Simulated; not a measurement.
# BSiP (triplet): correlated methods under varied settings at a displaced geometry (v2)

What do other methods and options give for BSiP (triplet) at this geometry, and how long do they take?

Method: the settings change from run to run; program: unnamed code, Gaussian basis.

24 further runs of the same task are left out: 1 for a known fault of the program, 10 that didn't finish, 13 set aside as unsound or not needed. Runs told in other sessions of the task aren't counted.

**1. The geometry**

The geometry is a PBE0/def2-TZVP stationary point (not a proven minimum) with its atoms shifted at random (size 0.100 Å).

3 atoms, charge 0, spin multiplicity 3.

Atoms are counted from 1 here; the program's logs count them from 0.

Bond lengths: B1–Si2 1.857 Å, Si2–P3 2.016 Å. Angles: B1–Si2–P3 172.6°.

**2. CCSD on ROHF/6-31G**

File in.yaml:

```yaml
crystal:
  periodic: [false, false, false]
  atoms:
    - {symbol: B, position_ang: [0.084376, 0.005225, 1.904698]}
    - {symbol: Si, position_ang: [-0.080498, 0.013599, 0.054991]}
    - {symbol: P, position_ang: [-0.003878, -0.018825, -1.959689]}
basis:
  gaussian: {orbitals: 6-31G}
magnetization: {spin_polarized: false, initial_magnetization: 2}
correlation: {method: ccsd, electrons: all}
```

Command:

```console
$ dft run in.yaml --threads 1 --pin off --events-out ev --progress --plain --max-ram 2393MiB
```

The program printed:

```text
Functional definition: HF
  name "HF"
  cite "Fock, Z. Phys. 61, 126 (1930) doi:10.1007/BF01340294"
  parent pbe
  exchange = exact_x
  correlation = 0
406 factors; integrals over basis functions are off by at most 9.7e-5 eV
mean field evaluation 1: about -17794.0460 eV, gradient 1.8e1 eV
mean field evaluation 2: about -17794.1450 eV, gradient 1.8e1 eV
mean field evaluation 4: about -17796.9721 eV, gradient 4.2e0 eV
mean field evaluation 8: about -17797.9793 eV, gradient 7.1e-1 eV
mean field evaluation 16: about -17798.0171 eV, gradient 1.7e-4 eV
mean field evaluation 32: about -17798.0169 eV, gradient 7.0e-2 eV
mean field evaluation 64: about -17791.1923 eV, gradient 2.4e1 eV
mean field evaluation 96: about -17796.0216 eV, gradient 5.1e-4 eV
mean field evaluation 128: about -17796.5395 eV, gradient 4.2e-2 eV
mean field evaluation 160: about -17791.1923 eV, gradient 2.4e1 eV
mean field evaluation 192: about -17798.0171 eV, gradient 1.2e-3 eV
mean field evaluation 224: about -17798.0137 eV, gradient 2.8e-2 eV
mean field evaluation 256: about -17795.2961 eV, gradient 9.7e0 eV
mean field evaluation 288: about -17797.7063 eV, gradient 2.0e0 eV
mean field evaluation 320: about -17796.5072 eV, gradient 6.1e-1 eV
mean field evaluation 352: about -17794.5524 eV, gradient 1.4e-4 eV
mean field evaluation 384: about -17795.5816 eV, gradient 5.3e-2 eV
mean field evaluation 416: about -17798.0135 eV, gradient 1.0e-3 eV
mean field evaluation 448: about -17794.7501 eV, gradient 1.3e-1 eV
mean field evaluation 480: about -17794.7334 eV, gradient 4.0e-1 eV
mean field evaluation 512: about -17795.9834 eV, gradient 6.9e-1 eV
mean field evaluation 544: about -17796.5393 eV, gradient 4.7e-2 eV
mean field evaluation 576: about -17792.4462 eV, gradient 1.7e-1 eV
mean field evaluation 608: about -17793.4822 eV, gradient 1.1e-1 eV
mean field evaluation 640: about -17791.4372 eV, gradient 1.8e-1 eV
mean field evaluation 672: about -17795.8060 eV, gradient 1.2e0 eV
mean field evaluation 704: about -17795.7092 eV, gradient 9.4e-1 eV
mean field evaluation 736: about -17796.0188 eV, gradient 1.2e-3 eV
mean field evaluation 768: about -17792.6586 eV, gradient 2.4e-3 eV
mean field evaluation 800: about -17796.5223 eV, gradient 7.0e-1 eV
mean field evaluation 832: about -17796.5323 eV, gradient 3.9e-2 eV
mean field evaluation 864: about -17796.0188 eV, gradient 1.8e-2 eV
mean field evaluation 896: about -17796.0216 eV, gradient 1.4e-4 eV
mean field evaluation 928: about -17795.6147 eV, gradient 5.2e-1 eV
mean field evaluation 960: about -17794.7742 eV, gradient 2.2e0 eV
mean field evaluation 992: about -17794.5201 eV, gradient 1.8e0 eV
mean field evaluation 1024: about -17793.5153 eV, gradient 2.6e-2 eV
mean field evaluation 1056: about -17790.5036 eV, gradient 2.1e1 eV
mean field evaluation 1088: about -17792.7490 eV, gradient 1.1e-1 eV
mean field evaluation 1120: about -17792.8665 eV, gradient 3.6e0 eV
mean field evaluation 1152: about -17792.4229 eV, gradient 4.5e-3 eV
mean field evaluation 1184: about -17793.3821 eV, gradient 4.2e-3 eV
mean field evaluation 1216: about -17791.5597 eV, gradient 3.7e0 eV
mean field evaluation 1248: about -17796.0216 eV, gradient 2.2e-6 eV
mean field evaluation 1280: about -17797.9195 eV, gradient 1.5e0 eV
mean field evaluation 1312: about -17792.6372 eV, gradient 2.4e-1 eV
mean field evaluation 1344: about -17795.5818 eV, gradient 2.7e-3 eV
mean field evaluation 1376: about -17796.4682 eV, gradient 1.8e0 eV
mean field evaluation 1408: about -17795.7458 eV, gradient 2.8e-1 eV
mean field evaluation 1440: about -17790.7227 eV, gradient 2.1e1 eV
mean field evaluation 1472: about -17798.0135 eV, gradient 3.1e-6 eV
mean field -17798.01710353 eV, -654.0650646254 hartree, gradient 6.2e-6 eV, S^2 2.000000; 20 other end points of the search recorded, 0 dependent functions left out
mean field evaluation 1504: about -17798.7318 eV, gradient 8.6e-3 eV
mean field evaluation 1536: about -17798.7323 eV, gradient 1.4e-3 eV
mean field evaluation 1568: about -17798.7312 eV, gradient 9.0e-2 eV
mean field evaluation 1600: about -17798.7326 eV, gradient 2.1e-6 eV
mean field evaluation 1632: about -17798.2414 eV, gradient 4.4e-2 eV
mean field evaluation 1664: about -17798.7318 eV, gradient 1.4e-3 eV
mean field evaluation 1696: about -17798.7324 eV, gradient 5.8e-3 eV
mean field evaluation 1728: about -17798.7324 eV, gradient 2.4e-2 eV
mean field evaluation 1760: about -17798.1391 eV, gradient 2.6e0 eV
mean field evaluation 1792: about -17796.5692 eV, gradient 2.0e0 eV
mean field evaluation 1824: about -17798.0115 eV, gradient 1.7e-1 eV
determinant -17798.01710353 eV, -654.0650646254 hartree, with singles and doubles -17802.79650905 eV, -654.2407045387 hartree
determinant -17798.01350810 eV, -654.0649324959 hartree, with singles and doubles -17802.79770592 eV, -654.2407485228 hartree
determinant -17796.54003759 eV, -654.0107834532 hartree, with singles and doubles -17801.14450872 eV, -654.1799946462 hartree
determinant -17796.53234520 eV, -654.0105007634 hartree, with singles and doubles -17801.17529563 eV, -654.1811260443 hartree
determinant -17796.02164159 eV, -653.9917327517 hartree, with singles and doubles -17800.58326282 eV, -654.1593692400 hartree
determinant -17796.01877922 eV, -653.9916275614 hartree, with singles and doubles -17800.61569119 eV, -654.1605609604 hartree
determinant -17795.58177668 eV, -653.9755680142 hartree, with singles and doubles -17799.93800909 eV, -654.1356566028 hartree
determinant -17795.51166074 eV, -653.9729913013 hartree, with singles and doubles -17800.00598387 eV, -654.1381546299 hartree
determinant -17795.04442498 eV, -653.9558207037 hartree, with singles and doubles -17800.63180884 eV, -654.1611532734 hartree
determinant -17794.55237020 eV, -653.9377380240 hartree, with singles and doubles -17800.13725062 eV, -654.1429785939 hartree
determinant -17798.01710353 eV, -654.0650646254 hartree, with singles and doubles -17802.80586228 eV, -654.2410482635 hartree
determinant -17798.01350810 eV, -654.0649324959 hartree, with singles and doubles -17802.80698833 eV, -654.2410896453 hartree
unrestricted determinant -17798.73256520 eV, -654.0913573569 hartree, S^2 2.9479
reference -17798.01710353 eV, -654.0650646254 hartree; 18, 16 occupied and 17, 19 virtual orbitals, 406 factors
second order -4.17252270 eV of doubles, -0.02799942 eV of singles
cycle   1  -4.78876269 eV  change   -3.9e-6 eV  update   4.5e-6
WARN: the results are in doubt because among natural orbitals full CI differs from the method by -0.113 eV
Total energy: -17802.80586622 eV, -654.2410484084 hartree
In doubt: among natural orbitals full CI differs from the method by -0.113 eV
```

It took 20 s on 1 thread of Arm Neoverse V1, shared host.

From the report: correlation -4.7888 eV; T1 0.037; largest double amplitude 0.16. The program marks this result as in doubt; its last lines say why.

**3. NEVPT2(8,7)/6-31G**

in.yaml: that of step 2 with these lines changed.

```diff
@@ -9,2 +9,3 @@
 magnetization: {spin_polarized: false, initial_magnetization: 2}
-correlation: {method: ccsd, electrons: all}
+correlation: {method: sc_nevpt2, electrons: outside_noble_gas, active_space: {window: {electrons: 8, orbitals: 7}, states: [{multiplicity: 3, weights: [1, 1, 0.5]}]}}
+scf: {lower_state_search: off}
```

Same command.

The program printed:

```text
Functional definition: HF
  name "HF"
  cite "Fock, Z. Phys. 61, 126 (1930) doi:10.1007/BF01340294"
  parent pbe
  exchange = exact_x
  correlation = 0
these checks for a lower state are left out or cut short: stability, starts, cluster_reference, orbital_swaps, neighbouring_geometries, increment
696 factors; integrals over basis functions are off by at most 9.5e-8 eV
mean field evaluation 1: about -17794.0348 eV, gradient 1.8e1 eV
mean field evaluation 2: about -17794.1426 eV, gradient 1.8e1 eV
mean field evaluation 4: about -17796.9718 eV, gradient 4.2e0 eV
mean field evaluation 8: about -17797.9788 eV, gradient 7.2e-1 eV
mean field evaluation 16: about -17798.0172 eV, gradient 1.7e-4 eV
mean field -17798.01724075 eV, -654.0650696680 hartree, gradient 6.4e-6 eV, S^2 2.000000; 0 other end points of the search recorded, 0 dependent functions left out
reference -17798.01724075 eV, -654.0650696680 hartree; 18, 16 occupied and 17, 19 virtual orbitals, 696 factors
state -17799.53076900 eV, -654.1206908054 hartree
state -17798.79484097 eV, -654.0936459491 hartree
state -17797.58013762 eV, -654.0490064244 hartree
state -17799.53076900 eV, -654.1206908054 hartree; corrected -17802.14976077 eV, -654.2169369778 hartree
state -17798.79484097 eV, -654.0936459491 hartree; corrected -17801.85003539 eV, -654.2059222732 hartree
state -17797.58013762 eV, -654.0490064244 hartree; corrected -17800.30507228 eV, -654.1491459263 hartree
Total energy: -17801.66093292 eV, -654.1989728857 hartree
Checks for a lower state left out: stability, starts, cluster_reference, orbital_swaps, neighbouring_geometries, increment
```

Run time: 8.5 s. Hardware: 1 thread of Arm Neoverse V1, shared host.

From the report: 625 determinants; active occupations (of the averaged states) 1.99, 1.82, 1.78, 1.02, 0.72, 0.58, 0.10.

**4. CASSCF(2,4)/cc-pVDZ**

File in.yaml:

```yaml
crystal:
  periodic: [false, false, false]
  atoms:
    - {symbol: B, position_ang: [0.084376, 0.005225, 1.904698]}
    - {symbol: Si, position_ang: [-0.080498, 0.013599, 0.054991]}
    - {symbol: P, position_ang: [-0.003878, -0.018825, -1.959689]}
basis:
  gaussian: {orbitals: cc-pVDZ, point_charges: [{charge: -1.00, position_ang: [2.979, 0.268, -0.026]}]}
magnetization: {spin_polarized: false, initial_magnetization: 2}
hamiltonian: {pseudopotentials: {relativity: scalar}}
correlation: {active_space: {window: {electrons: 2, orbitals: 4}}}
```

Launched as before.

The program printed:

```text
Functional definition: HF
  name "HF"
  cite "Fock, Z. Phys. 61, 126 (1930) doi:10.1007/BF01340294"
  parent pbe
  exchange = exact_x
  correlation = 0
510 factors; integrals over basis functions are off by at most 1.1e-3 eV
mean field evaluation 1: about -17831.8604 eV, gradient 1.8e1 eV
mean field evaluation 2: about -17832.0744 eV, gradient 1.8e1 eV
mean field evaluation 4: about -17834.5729 eV, gradient 6.2e0 eV
mean field evaluation 8: about -17835.6033 eV, gradient 1.4e0 eV
mean field evaluation 16: about -17835.7030 eV, gradient 2.3e-2 eV
mean field evaluation 32: about -17835.6519 eV, gradient 2.8e-1 eV
mean field evaluation 64: about -17835.6851 eV, gradient 2.7e-1 eV
mean field evaluation 96: about -17835.0356 eV, gradient 3.6e-1 eV
mean field evaluation 128: about -17835.4775 eV, gradient 1.8e0 eV
mean field evaluation 160: about -17835.2913 eV, gradient 1.4e0 eV
mean field evaluation 192: about -17835.7030 eV, gradient 8.3e-4 eV
mean field -17835.70304233 eV, -655.4499973319 hartree, gradient 3.1e-6 eV, S^2 2.000000; 9 other end points of the search recorded, 0 dependent functions left out
reference -17835.70304233 eV, -655.4499973319 hartree; 18, 16 occupied and 32, 34 virtual orbitals, 510 factors
state -17835.81692510 eV, -655.4541824465 hartree
Total energy: -17835.81692510 eV, -655.4541824465 hartree
Relativity: scalar
```

Run time: 7 s. Hardware: 1 thread of Arm Neoverse V1, shared host.

From the report: 16 determinants; active occupations 1.00, 1.00, 0.00, 0.00.

**5. HF (UHF)/6-31G**

File in.yaml:

```yaml
crystal:
  periodic: [false, false, false]
  atoms:
    - {symbol: B, position_ang: [0.084376, 0.005225, 1.904698]}
    - {symbol: Si, position_ang: [-0.080498, 0.013599, 0.054991]}
    - {symbol: P, position_ang: [-0.003878, -0.018825, -1.959689]}
basis:
  gaussian: {orbitals: 6-31G}
magnetization: {spin_polarized: true, initial_magnetization: 2}
hamiltonian: {xc: hf}
accuracy: high
output: {orbitals: {seedname: orbitals}}
```

Same command.

The program printed:

```text
Functional definition: HF
  name "HF"
  cite "Fock, Z. Phys. 61, 126 (1930) doi:10.1007/BF01340294"
  parent pbe
  exchange = exact_x
  correlation = 0
730 factors; integrals over basis functions are off by at most 3.2e-9 eV
mean field evaluation 1: about -17794.0796 eV, gradient 1.5e1 eV
mean field evaluation 2: about -17794.1993 eV, gradient 1.5e1 eV
mean field evaluation 4: about -17797.3069 eV, gradient 4.0e0 eV
mean field evaluation 8: about -17798.3337 eV, gradient 9.8e-1 eV
mean field evaluation 16: about -17798.7319 eV, gradient 9.7e-3 eV
mean field evaluation 32: about -17798.7319 eV, gradient 8.0e-3 eV
mean field evaluation 64: about -17798.5561 eV, gradient 3.0e-1 eV
mean field evaluation 96: about -17798.7323 eV, gradient 1.6e-3 eV
mean field evaluation 128: about -17798.7286 eV, gradient 1.9e-1 eV
mean field evaluation 160: about -17795.9877 eV, gradient 1.1e1 eV
mean field evaluation 192: about -17798.7319 eV, gradient 2.1e-3 eV
mean field evaluation 224: about -17794.7986 eV, gradient 8.9e0 eV
mean field evaluation 256: about -17796.6564 eV, gradient 5.5e-1 eV
mean field evaluation 288: about -17797.9940 eV, gradient 2.6e0 eV
mean field evaluation 320: about -17798.2281 eV, gradient 2.5e-1 eV
mean field evaluation 352: about -17798.2416 eV, gradient 3.9e-6 eV
mean field evaluation 384: about -17798.4361 eV, gradient 3.4e-3 eV
mean field -17798.73266167 eV, -654.0913609022 hartree, gradient 2.5e-8 eV, S^2 2.947845; 13 other end points of the search recorded, 0 dependent functions left out
reference -17798.73266167 eV, -654.0913609022 hartree; 18, 16 occupied and 17, 19 virtual orbitals, 730 factors
Total energy: -17798.73266167 eV, -654.0913609022 hartree
```

It took 3.4 s on 1 thread of Arm Neoverse V1, shared host.

From the report: ⟨S²⟩ of the determinant 2.948 (pure triplet: 2.00). The determinant of HF (⟨S²⟩ 2.95) is far from a pure spin state, so its energy mixes those of several spin states; that is harmless only where they are near-degenerate.

**6. HF (ROHF)/cc-pVDZ**

in.yaml: that of step 5 with these lines changed.

```diff
@@ -7,6 +7,6 @@
 basis:
-  gaussian: {orbitals: 6-31G}
-magnetization: {spin_polarized: true, initial_magnetization: 2}
+  gaussian: {orbitals: cc-pVDZ}
+magnetization: {spin_polarized: false, initial_magnetization: 2}
 hamiltonian: {xc: hf}
-accuracy: high
+scf: {lower_state_search: off}
 output: {orbitals: {seedname: orbitals}}
```

Launched as before.

The program printed:

```text
Functional definition: HF
  name "HF"
  cite "Fock, Z. Phys. 61, 126 (1930) doi:10.1007/BF01340294"
  parent pbe
  exchange = exact_x
  correlation = 0
these checks for a lower state are left out or cut short: stability, starts, cluster_reference, orbital_swaps, neighbouring_geometries, increment
510 factors; integrals over basis functions are off by at most 1.1e-3 eV
mean field evaluation 1: about -17797.1198 eV, gradient 1.5e1 eV
mean field evaluation 2: about -17797.3567 eV, gradient 1.5e1 eV
mean field evaluation 4: about -17799.5394 eV, gradient 4.2e0 eV
mean field evaluation 8: about -17800.3920 eV, gradient 1.5e0 eV
mean field evaluation 16: about -17800.4672 eV, gradient 7.9e-6 eV
mean field -17800.46722550 eV, -654.1551049470 hartree, gradient 2.4e-6 eV, S^2 2.000000; 0 other end points of the search recorded, 0 dependent functions left out
reference -17800.46722550 eV, -654.1551049470 hartree; 18, 16 occupied and 32, 34 virtual orbitals, 510 factors
Total energy: -17800.46722550 eV, -654.1551049470 hartree
Checks for a lower state left out: stability, starts, cluster_reference, orbital_swaps, neighbouring_geometries, increment
```

Run time: 0.42 s. Hardware: 1 thread of Arm Neoverse V1, shared host.

(Part 1 of 2 ends here.)
